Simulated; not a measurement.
## Data sheet: Ti (DFT)

Ti:
```yaml
crystal:
  lattice:
    - [2.88806, 0.00000, 0.00000]
    - [-1.44403, 2.50114, 0.00000]
    - [0.00000, 0.00000, 4.56867]
  atoms:
    - { symbol: Ti, position: [0.33333, 0.66667, 0.75000] }
    - { symbol: Ti, position: [0.66667, 0.33333, 0.25000] }
```

Space group P6_3/mmc (No. 194), hcp (Mg type); conventional cell a = 2.8881 Å, b = 2.8881 Å, c = 4.5687 Å, α = 90.00°, β = 90.00°, γ = 120.00°.

Method: the unnamed program at the PBE+D3(BJ) level (PAW). Geometry: relaxed at this level of theory. Other levels are named where they apply.

Cell and energy:

```json
{
  "volume_per_atom": "16.50 Å³",
  "density": "4.82 g/cm³"
}
```

Electronic structure:

```json
{
 "electronic_character": "metallic (no gap)",
 "Density of states at the Fermi level": "0.86 states/eV per atom (mean over ±0.08 eV)"
}
```

Mechanics:

```json
{
  "Bulk modulus (Birch–Murnaghan fit)": "121 GPa",
  "Pressure derivative B′": "3.5",
  "Elastic constants (relaxed ions, GPa)": "C11 = 173, C12 = 105, C13 = 82.2, C33 = 205, C44 = 40.6",
  "mechanical_stability": "stable (all eigenvalues of C positive)",
  "hill_bulk_and_shear_moduli": "121 and 40.9 GPa",
  "Young's modulus": "110 GPa",
  "Poisson's ratio": "0.35",
  "debye_temperature_from_the_elastic_constants": "383 K"
}
```

Measured values beside these (the calculation is for a static lattice, so differences also hold thermal and zero-point effects unless the basis says static lattice):

```tsv
quantity	measured	PBE+D3(BJ)	basis and source
V (Å³/atom)	17.50	16.50	static lattice; 0 K; as given in K. Lejaeghere, V. Van Speybroeck, G. Van Oost et al., Critical reviews in solid state and materials sciences (2013), arXiv:1204.2733
B₀ (GPa)	108	121	static lattice; 0 K; zero-point energy and finite temperature contributions removed; as given in Vázquez-Parga, Fernández-Martínez, Viñes, J. Chem. Theory Comput. (2023), doi:10.1021/acs.jctc.3c00612
C11 (GPa)	176	173	0 K or low temperature; 4 K; as given in Alberto Ferrari, Malte Schröder, Yury Lysogorskiy et al., Modelling and Simulation in Materials Science and Engineering (2019), arXiv:1905.01197
C12 (GPa)	87.0	105	0 K or low temperature; 4 K; as given in Alberto Ferrari, Malte Schröder, Yury Lysogorskiy et al., Modelling and Simulation in Materials Science and Engineering (2019), arXiv:1905.01197
C13 (GPa)	68.0	82.2	0 K or low temperature; 4 K; as given in Alberto Ferrari, Malte Schröder, Yury Lysogorskiy et al., Modelling and Simulation in Materials Science and Engineering (2019), arXiv:1905.01197
C33 (GPa)	191	205	0 K or low temperature; 4 K; as given in Alberto Ferrari, Malte Schröder, Yury Lysogorskiy et al., Modelling and Simulation in Materials Science and Engineering (2019), arXiv:1905.01197
C44 (GPa)	51.0	40.6	0 K or low temperature; 4 K; as given in Alberto Ferrari, Malte Schröder, Yury Lysogorskiy et al., Modelling and Simulation in Materials Science and Engineering (2019), arXiv:1905.01197
```

The cell was relaxed with PBE+D3(BJ) under the symmetry of its start. The run is not spin-polarised. The pairwise dispersion correction was not fitted to metals. As this level gives no gap, shear constants depend on the k-mesh and smearing (Fermi–Dirac, 0.1 eV here). Axis ratios of metals converge slowly with the k-mesh, so a and c are less sure than the volume. On the denser mesh and wider smearing of the elastic run this cell carries a stress of 0.3 GPa.

Potentials: the later of the program's two PAW sets.
